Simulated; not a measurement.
**SiF− (triplet): correlated methods under varied settings**

What do other methods and options give for SiF− (triplet) at this geometry, and how long do they take?

Program: an electronic-structure code, Gaussian basis. Level of theory: the settings change from run to run. These are calculated values, not measurements.

13 further runs of the same task are left out: 5 for a known fault of the program, 2 that didn't finish, 6 set aside as unsound or not needed. Runs told in other sessions of the task aren't counted.

## Step 1: What is computed

The geometry is a PBE0/def2-TZVPD stationary point (not a proven minimum) of the parent state, kept for this charge and spin.

2 atoms, charge -1, spin multiplicity 3.

Atoms are counted from 1 here; the program's logs count them from 0.

Bond lengths: Si1–F2 1.692 Å.

## Step 2: FCI/STO-3G

in.yaml

```yaml
crystal:
  periodic: [false, false, false]
  atoms:
    - {symbol: Si, position_ang: [0.000000, 0.000000, 0.000000]}
    - {symbol: F, position_ang: [0.000000, 0.000000, 1.691600]}
basis:
  gaussian: {orbitals: STO-3G}
total_charge: -1
magnetization: {spin_polarized: false, initial_magnetization: 2}
correlation: {method: fci, electrons: valence}
```

On the command line:

```sh
dft run in.yaml --threads 1 --pin off --events-out ev --progress --plain --max-ram 2393MiB
```

Standard output:

```text
Functional definition: HF
  name "HF"
  cite "Fock, Z. Phys. 61, 126 (1930) doi:10.1007/BF01340294"
  parent pbe
  exchange = exact_x
  correlation = 0
222 factors; integrals over basis functions are off by at most 4.1e-8 eV
mean field evaluation 1: about -10430.1528 eV, gradient 9.7e0 eV
mean field evaluation 2: about -10430.1914 eV, gradient 9.7e0 eV
mean field evaluation 4: about -10430.7803 eV, gradient 6.9e-1 eV
mean field evaluation 8: about -10430.7847 eV, gradient 2.5e-6 eV
mean field -10430.78469843 eV, -383.3242674277 hartree, gradient 1.7e-6 eV, S^2 2.000000; 0 other end points of the search recorded, 0 dependent functions left out
mean field evaluation 16: about -10430.7216 eV, gradient 2.3e0 eV
6 core orbitals not correlated: weight in the atoms' cores, before any rotation towards them, 1.000 or more for the frozen orbitals, at most 0.000 for the correlated occupied ones
reference -10430.78469843 eV, -383.3242674277 hartree; 7, 5 occupied and 1, 3 virtual orbitals, 222 factors
state -10431.62100100 eV, -383.3550009799 hartree
Total energy: -10431.62100100 eV, -383.3550009799 hartree
```

It took 0.09 s on 1 thread of Arm Neoverse V1, shared host.

From the report: 192 determinants, symmetry A2.

## Step 3: NEVPT2(2,3)/def2-mTZVP

in.yaml

```yaml
crystal:
  periodic: [false, false, false]
  atoms:
    - {symbol: Si, position_ang: [0.000000, 0.000000, 0.000000]}
    - {symbol: F, position_ang: [0.000000, 0.000000, 1.691600]}
basis:
  gaussian: {orbitals: def2-mTZVP, point_charges: [{charge: 1.00, position_ang: [3.831, -0.426, 0.969]}]}
total_charge: -1
magnetization: {spin_polarized: false, initial_magnetization: 2}
correlation: {method: sc_nevpt2, electrons: outside_noble_gas, active_space: {window: {electrons: 2, orbitals: 3}}}
scf: {lower_state_search: off}
```

Same command.

Standard output:

```text
Functional definition: HF
  name "HF"
  cite "Fock, Z. Phys. 61, 126 (1930) doi:10.1007/BF01340294"
  parent pbe
  exchange = exact_x
  correlation = 0
these checks for a lower state are left out or cut short: stability, starts, cluster_reference, orbital_swaps, neighbouring_geometries, increment
329 factors; integrals over basis functions are off by at most 1.1e-3 eV
mean field evaluation 1: about -10570.8713 eV, gradient 3.1e1 eV
mean field evaluation 2: about -10570.8749 eV, gradient 3.1e1 eV
mean field evaluation 4: about -10573.0079 eV, gradient 2.4e0 eV
mean field evaluation 8: about -10573.0337 eV, gradient 1.9e-1 eV
mean field -10573.03484235 eV, -388.5518637959 hartree, gradient 5.9e-6 eV, S^2 2.000000; 0 other end points of the search recorded, 0 dependent functions left out
reference -10573.03484235 eV, -388.5518637959 hartree; 13, 11 occupied and 28, 30 virtual orbitals, 329 factors
state -10573.03484235 eV, -388.5518637959 hartree
state -10573.03484235 eV, -388.5518637959 hartree; corrected -10580.14036162 eV, -388.8129868127 hartree
WARN: 1 active orbitals are nearly empty or full. The corrections depend on them more than the energy does, and are more stable in an active space without them
Total energy: -10580.14036162 eV, -388.8129868127 hartree
Checks for a lower state left out: stability, starts, cluster_reference, orbital_swaps, neighbouring_geometries, increment
```

It took 0.33 s on 1 thread of Arm Neoverse V1, shared host.

From the report: 9 determinants; active occupations 1.00, 1.00, 0.00. The report marks this result as in doubt.

## Step 4: CCSD on ROHF/STO-3G

in.yaml

```yaml
crystal:
  periodic: [false, false, false]
  atoms:
    - {symbol: Si, position_ang: [0.000000, 0.000000, 0.000000]}
    - {symbol: F, position_ang: [0.000000, 0.000000, 1.691600]}
basis:
  gaussian: {orbitals: STO-3G}
total_charge: -1
magnetization: {spin_polarized: false, initial_magnetization: 2}
correlation: {method: ccsd, electrons: all, diis_vectors: 12}
scf: {omitted_lower_state_checks: [cluster_reference]}
```

Launched as before.

Standard output:

```text
Functional definition: HF
  name "HF"
  cite "Fock, Z. Phys. 61, 126 (1930) doi:10.1007/BF01340294"
  parent pbe
  exchange = exact_x
  correlation = 0
these checks for a lower state are left out or cut short: cluster_reference
163 factors; integrals over basis functions are off by at most 1.9e-5 eV
mean field evaluation 1: about -10430.1535 eV, gradient 9.7e0 eV
mean field evaluation 2: about -10430.1913 eV, gradient 9.7e0 eV
mean field evaluation 4: about -10430.7802 eV, gradient 6.9e-1 eV
mean field evaluation 8: about -10430.7846 eV, gradient 1.9e-6 eV
mean field -10430.78462899 eV, -383.3242648757 hartree, gradient 1.3e-6 eV, S^2 2.000000; 0 other end points of the search recorded, 0 dependent functions left out
reference -10430.78462899 eV, -383.3242648757 hartree; 13, 11 occupied and 1, 3 virtual orbitals, 163 factors
second order -0.61133930 eV of doubles, -0.03010820 eV of singles
cycle   1  -0.73372569 eV  change   -9.1e-2 eV  update   4.7e-2
cycle   2  -0.80823052 eV  change   -7.5e-2 eV  update   1.6e-2
cycle   3  -0.82303051 eV  change   -1.5e-2 eV  update   6.8e-3
cycle   4  -0.82281531 eV  change    2.2e-4 eV  update   1.8e-3
cycle   5  -0.82331822 eV  change   -5.0e-4 eV  update   4.4e-4
cycle   6  -0.82318407 eV  change    1.3e-4 eV  update   1.1e-4
cycle   7  -0.82319375 eV  change   -9.7e-6 eV  update   4.7e-5
cycle   8  -0.82320632 eV  change   -1.3e-5 eV  update   1.9e-5
Total energy: -10431.60783531 eV, -383.3545171499 hartree
Checks for a lower state left out: cluster_reference
```

It took 0.15 s on 1 thread of Arm Neoverse V1, shared host.

From the report: correlation -0.8232 eV; T1 0.011; largest double amplitude 0.08.

## Step 5: HF (UHF)/def2-SVPD

in.yaml

```yaml
crystal:
  periodic: [false, false, false]
  atoms:
    - {symbol: Si, position_ang: [0.000000, 0.000000, 0.000000]}
    - {symbol: F, position_ang: [0.000000, 0.000000, 1.691600]}
basis:
  gaussian: {orbitals: def2-SVPD}
total_charge: -1
magnetization: {spin_polarized: true, initial_magnetization: 2}
hamiltonian: {xc: hf}
output: {forces: true, orbitals: {seedname: orbitals}}
```

The command is unchanged.

Standard output:

```text
Functional definition: HF
  name "HF"
  cite "Fock, Z. Phys. 61, 126 (1930) doi:10.1007/BF01340294"
  parent pbe
  exchange = exact_x
  correlation = 0
451 factors; integrals over basis functions are off by at most 9.8e-4 eV
mean field evaluation 1: about -10559.2761 eV, gradient 2.9e1 eV
mean field evaluation 2: about -10559.2791 eV, gradient 2.9e1 eV
mean field evaluation 4: about -10563.3173 eV, gradient 3.3e0 eV
mean field evaluation 8: about -10563.4820 eV, gradient 1.4e-1 eV
mean field evaluation 16: about -10550.6453 eV, gradient 3.7e1 eV
mean field -10563.48244735 eV, -388.2008197545 hartree, gradient 9.5e-6 eV, S^2 2.038722; 0 other end points of the search recorded, 0 dependent functions left out
the calculation of the forces begins
reference -10563.48244735 eV, -388.2008197545 hartree; 13, 11 occupied and 34, 36 virtual orbitals, 451 factors
Total energy: -10563.48244735 eV, -388.2008197545 hartree
Atom 0 at     0.000000     0.000000     0.000000 Å, force    -0.000000    -0.000000    -1.130207 eV/Å
Atom 1 at     0.000000     0.000000     1.691600 Å, force     0.000000    -0.000000     1.130207 eV/Å
Dipole moment:     0.000000    -0.000000     0.429579 e Å
```

Wall time 0.42 s (1 thread of Arm Neoverse V1, shared host).

From the report: ⟨S²⟩ of the determinant 2.039 (pure triplet: 2.00).

## Step 6: CCSDT(Q)/def2-SVP

in.yaml

```yaml
crystal:
  periodic: [false, false, false]
  atoms:
    - {symbol: Si, position_ang: [0.000000, 0.000000, 0.000000]}
    - {symbol: F, position_ang: [0.000000, 0.000000, 1.691600]}
basis:
  gaussian: {orbitals: def2-SVP}
total_charge: -1
magnetization: {spin_polarized: false, initial_magnetization: 2}
hamiltonian: {xc: {name: B3LYP}}
correlation: {method: ccsdt_q, electrons: outside_noble_gas}
scf: {omitted_lower_state_checks: [cluster_reference]}
```

Launched as before.

Standard output:

```text
Functional definition: B3LYP
  name "B3LYP"
  cite "Stephens, Devlin, Chabalowski & Frisch, J. Phys. Chem. 98, 11623 (1994) doi:10.1021/j100096a001"
  cite "Becke, Phys. Rev. A 38, 3098 (1988) doi:10.1103/PhysRevA.38.3098"
  cite "Lee, Yang & Parr, Phys. Rev. B 37, 785 (1988) doi:10.1103/PhysRevB.37.785"
  cite "Vosko, Wilk & Nusair, Can. J. Phys. 58, 1200 (1980) doi:10.1139/p80-159"
  parameter a0 = 0.2
  parameter ax = 0.72
  parameter ac = 0.81
  exchange = (1 - a0 - ax)*slater_x + ax*b88_x + a0*exact_x
  correlation = (1 - ac)*vwn_rpa_c + ac*lyp_c
these checks for a lower state are left out or cut short: cluster_reference
468 factors; integrals over basis functions are off by at most 1.6e-7 eV
mean field evaluation 1: about -10576.4642 eV, gradient 7.5e1 eV
mean field evaluation 2: about -10576.4768 eV, gradient 7.5e1 eV
mean field evaluation 4: about -10588.8706 eV, gradient 1.8e1 eV
mean field evaluation 8: about -10589.5245 eV, gradient 9.5e-1 eV
mean field evaluation 16: about -10589.5265 eV, gradient 5.5e-7 eV
mean field -10589.52650645 eV, -389.1579212732 hartree, gradient 4.9e-7 eV, S^2 2.000000; 0 other end points of the search recorded, 0 dependent functions left out
6 core orbitals not correlated: weight in the atoms' cores, before any rotation towards them, 1.000 or more for the frozen orbitals, at most 0.000 for the correlated occupied ones
reference -10562.52261793 eV, -388.1655466740 hartree; 7, 5 occupied and 19, 21 virtual orbitals, 468 factors
second order -7.04499240 eV of doubles, -0.25914498 eV of singles
cycle   1  -7.20216958 eV  change    9.6e-2 eV  update   8.5e-2
cycle   2  -7.46801399 eV  change   -2.7e-1 eV  update   5.5e-2
cycle   3  -7.60623021 eV  change   -1.4e-1 eV  update   1.3e-2
cycle   4  -7.60703320 eV  change   -8.0e-4 eV  update   4.3e-3
cycle   5  -7.60392391 eV  change    3.1e-3 eV  update   2.0e-3
cycle   6  -7.60466581 eV  change   -7.4e-4 eV  update   8.3e-4
cycle   7  -7.60525113 eV  change   -5.9e-4 eV  update   4.3e-4
cycle   8  -7.60509913 eV  change    1.5e-4 eV  update   2.0e-4
cycle   9  -7.60504304 eV  change    5.6e-5 eV  update   8.7e-5
cycle  10  -7.60509347 eV  change   -5.0e-5 eV  update   4.3e-5
cycle  11  -7.60506341 eV  change    3.0e-5 eV  update   1.8e-5
cycle  12  -7.60506675 eV  change   -3.3e-6 eV  update   8.5e-6
cycle  13  -7.60506685 eV  change   -9.4e-8 eV  update   3.6e-6
cycle  14  -7.60506504 eV  change    1.8e-6 eV  update   1.3e-6
cycle  15  -7.60506496 eV  change    8.3e-8 eV  update   5.6e-7
perturbative correction -0.01681009 eV, -0.0006177592 hartree
Total energy: -10570.14449298 eV, -388.4456454157 hartree
Checks for a lower state left out: cluster_reference
```

Wall time 9 s (1 thread of Arm Neoverse V1, shared host).

From the report: correlation -7.6219 eV; T1 0.017; largest double amplitude 0.06. The orbitals are Kohn-Sham ones, so correlation energy and T1 don't compare with those on Hartree-Fock orbitals.

## Step 7: CCSDT(Q) on UHF/6-31G

in.yaml

```yaml
crystal:
  periodic: [false, false, false]
  atoms:
    - {symbol: Si, position_ang: [0.000000, 0.000000, 0.000000]}
    - {symbol: F, position_ang: [0.000000, 0.000000, 1.691600]}
basis:
  gaussian: {orbitals: 6-31G}
total_charge: -1
magnetization: {spin_polarized: true, initial_magnetization: 2}
correlation: {method: ccsdt_q, electrons: all}
```

Same command.

Standard output:

```text
Functional definition: HF
  name "HF"
  cite "Fock, Z. Phys. 61, 126 (1930) doi:10.1007/BF01340294"
  parent pbe
  exchange = exact_x
  correlation = 0
393 factors; integrals over basis functions are off by at most 3.1e-8 eV
mean field evaluation 1: about -10562.3922 eV, gradient 2.8e1 eV
mean field evaluation 2: about -10562.6274 eV, gradient 2.7e1 eV
mean field evaluation 4: about -10566.3153 eV, gradient 3.5e0 eV
mean field evaluation 8: about -10566.4744 eV, gradient 1.0e-1 eV
mean field evaluation 16: about -10566.4746 eV, gradient 7.0e-6 eV
mean field evaluation 32: about -10563.0185 eV, gradient 1.5e-2 eV
mean field evaluation 64: about -10563.0186 eV, gradient 8.2e-4 eV
mean field -10566.47456671 eV, -388.3107781127 hartree, gradient 7.0e-6 eV, S^2 2.016625; 1 other end points of the search recorded, 0 dependent functions left out
determinant -10566.47456671 eV, -388.3107781127 hartree, with singles and doubles -10570.77651540 eV, -388.4688718113 hartree
determinant -10563.01855371 eV, -388.1837719778 hartree, with singles and doubles -10567.61933768 eV, -388.3528476702 hartree
reference -10566.47456671 eV, -388.3107781127 hartree; 13, 11 occupied and 9, 11 virtual orbitals, 393 factors
second order -4.14243586 eV of doubles, -0.00000000 eV of singles
cycle   1  -4.12165415 eV  change    2.1e-2 eV  update   6.6e-2
cycle   2  -4.27197984 eV  change   -1.5e-1 eV  update   3.0e-2
cycle   3  -4.35422730 eV  change   -8.2e-2 eV  update   1.7e-2
cycle   4  -4.35696667 eV  change   -2.7e-3 eV  update   6.0e-3
cycle   5  -4.35497627 eV  change    2.0e-3 eV  update   3.5e-3
cycle   6  -4.35606471 eV  change   -1.1e-3 eV  update   1.3e-3
cycle   7  -4.35652453 eV  change   -4.6e-4 eV  update   7.2e-4
cycle   8  -4.35633373 eV  change    1.9e-4 eV  update   3.3e-4
cycle   9  -4.35630513 eV  change    2.9e-5 eV  update   1.6e-4
cycle  10  -4.35638739 eV  change   -8.2e-5 eV  update   5.3e-5
cycle  11  -4.35637856 eV  change    8.8e-6 eV  update   1.8e-5
cycle  12  -4.35638280 eV  change   -4.2e-6 eV  update   8.9e-6
cycle  13  -4.35638327 eV  change   -4.6e-7 eV  update   3.7e-6
cycle  14  -4.35638259 eV  change    6.8e-7 eV  update   1.3e-6
perturbative correction -0.01085488 eV, -0.0003989096 hartree
Total energy: -10570.84180418 eV, -388.4712711297 hartree
```

Wall time 14 s (1 thread of Arm Neoverse V1, shared host); peak memory 0.47 GiB.

From the report: ⟨S²⟩ of the determinant 2.017 (pure triplet: 2.00); correlation -4.3672 eV; T1 0.010; largest double amplitude 0.05.

## Step 8: All runs side by side

 † marks a result that the program doubts.

```tsv
level	correlated	functions	energy (eV)	time
FCI/STO-3G	valence	14	-10431.6210	0.09 s
NEVPT2(2,3)/def2-mTZVP (beside a point charge) †	outside noble gas	41	-10580.1404	0.33 s
CCSD on ROHF/STO-3G	all	14	-10431.6078	0.15 s
HF (UHF)/def2-SVPD		47	-10563.4824	0.42 s
CCSDT(Q)/def2-SVP (on B3LYP orbitals)	outside noble gas	32	-10570.1445	9 s
CCSDT(Q) on UHF/6-31G	all	22	-10570.8418	14 s
```

## Step 9: What came out

| quantity | value |
| --- | --- |
| runs | 6 |
| quickest | FCI/STO-3G, 0.09 s |
| slowest | CCSDT(Q) on UHF/6-31G, 14 s |

**Reading.** Total energies in different bases, with other cores or another treatment of relativity can't be set against each other. CCSDT(Q) on UHF/6-31G took 150 times as long as FCI/STO-3G; the jobs differ in more than the method.
